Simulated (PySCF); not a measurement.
**C2H6O2S (dimethyl sulfone) at B3LYP/6-31G(d) (spherical functions)**

What is the vertical ionisation energy of C2H6O2S (dimethyl sulfone) at B3LYP/6-31G* (spherical functions)? The job is set up through a Python script.

Program for the calculation: PySCF 2.14.0.

**What was measured.**

NIST CCCBDB quotes, for the gas: dipole moment 4.49 D.

The results are compared with them further down.

### Step 1. The molecule

The species is C2H6O2S (11 atoms), meant as a singlet with charge 0. SMILES: `CS(C)(=O)=O`. The shape is that of a PBE0-D4/def2-TZVP optimisation.

Bond lengths: C1–S2 1.771 Å, S2–C3 1.771 Å, S2–O4 1.437 Å, S2–O5 1.437 Å, C1–H6 1.089 Å, C1–H7 1.089 Å, C1–H8 1.090 Å, C3–H9 1.089 Å, C3–H10 1.090 Å, C3–H11 1.089 Å. Some angles: C1–S2–C3 103.7°, C1–S2–O4 107.9°, C1–S2–O5 107.9°, C3–S2–O4 107.9°, C3–S2–O5 107.9°, O4–S2–O5 120.2°, S2–C1–H6 109.7°, S2–C1–H7 109.7°, S2–C1–H8 105.6°, S2–C3–H9 109.7°.

### Step 2. The energy at B3LYP/6-31G(d) (spherical functions)

The input, job.py:

```python
# CS(C)(=O)=O
from pyscf import gto, dft

system = gto.M(
    atom='''
C     -1.395080     0.218240     0.226770
S      0.130930     0.378630    -0.657560
C      1.285050    -0.536410     0.325900
O     -0.013600    -0.299900    -1.915670
O      0.519040     1.761480    -0.622830
H     -1.292500     0.658370     1.217690
H     -1.678920    -0.831870     0.280330
H     -2.130180     0.774970    -0.355220
H      1.361640    -0.086370     1.314720
H      2.239660    -0.458440    -0.195310
H      0.973950    -1.578680     0.381180
''',
    verbose=4,
    spin=0,
    max_memory=1860,
    basis='6-31g*',
)

myscf = dft.RKS(system, xc='b3lyp')
myscf.conv_tol = 1e-10
myscf.grids.level = 5
myscf.kernel()
if not myscf.converged:
    myscf = myscf.newton().run(myscf.mo_coeff, myscf.mo_occ)

e_tot = myscf.e_tot
print('Final energy', e_tot)
```

Launch:

```sh
OMP_NUM_THREADS=1 python job.py
```

Output:

```text
PySCF version 2.14.0

[... 81 lines left out ...]
converged SCF energy = -628.390156010694
Final energy -628.3901560106935
```

Wall time 15 s (1 thread of Intel Xeon 6975P-C (Granite Rapids), shared host); peak memory 0.44 GiB.

### Step 3. The doublet cation at the same level

The input, run.py:

```python
from pyscf import gto, dft

mol = gto.Mole()
mol.atom = [
    ('C', (-1.395080, 0.218240, 0.226770)),
    ('S', (0.130930, 0.378630, -0.657560)),
    ('C', (1.285050, -0.536410, 0.325900)),
    ('O', (-0.013600, -0.299900, -1.915670)),
    ('O', (0.519040, 1.761480, -0.622830)),
    ('H', (-1.292500, 0.658370, 1.217690)),
    ('H', (-1.678920, -0.831870, 0.280330)),
    ('H', (-2.130180, 0.774970, -0.355220)),
    ('H', (1.361640, -0.086370, 1.314720)),
    ('H', (2.239660, -0.458440, -0.195310)),
    ('H', (0.973950, -1.578680, 0.381180)),
]
mol.verbose = 4
mol.charge = 1
mol.spin = 1
mol.basis = '6-31g*'
mol.max_memory = 1860
mol.build()

calc0 = dft.UKS(mol, xc='b3lyp')
calc0.conv_tol = 1e-10
calc0.grids.level = 5
calc0.kernel()
if not calc0.converged:
    calc0 = calc0.newton().run(calc0.mo_coeff, calc0.mo_occ)

etot = calc0.e_tot
print(f'total energy: {etot:.8f} hartree')
```

Launch:

```sh
OMP_NUM_THREADS=1 python run.py
```

Output:

```text
PySCF version 2.14.0

[... 60 lines left out ...]
WARN: HOMO -0.361385804213704 >= LUMO -0.361385804213703
[... 54 lines left out ...]
converged SCF energy = -628.005526040037  <S^2> = 0.75496425  2S+1 = 2.0049581
total energy: -628.00552604 hartree
```

It took 34 s on 1 thread of Intel Xeon 6975P-C (Granite Rapids), shared host; peak memory 0.46 GiB.

### Step 4. Outcome

At B3LYP/6-31G* (spherical functions):

| quantity | value |
| --- | --- |
| singlet C2H6O2S: total energy | -628.39016 Eh |
| singlet C2H6O2S: dipole moment | 4.49 D |
| singlet C2H6O2S: HOMO energy | -7.95 eV |
| singlet C2H6O2S: LUMO energy | 1.72 eV |
| singlet C2H6O2S: HOMO–LUMO gap | 9.67 eV |
| doublet cation: total energy | -628.00553 Eh |
| doublet cation: HOMO energy (highest over α and β) | -14.98 eV |
| doublet cation: LUMO energy (lowest over α and β) | -12.98 eV |
| doublet cation: ⟨S²⟩ | 0.755 |
| vertical ionisation energy (to the doublet cation) | 10.466 eV |

The vertical ionisation energy comes to 10.47 eV (1010 kJ/mol). The negative HOMO energy of the first species, 7.95 eV, lies 2.52 eV below that difference. At B3LYP/6-31G*: Experiment gives 4.49 D for the dipole moment (NIST CCCBDB), so the computed value is within 0.01 D. Mulliken charges (doublet cation) run from -0.65 on C1 to +1.15 on S2; they depend strongly on the basis.
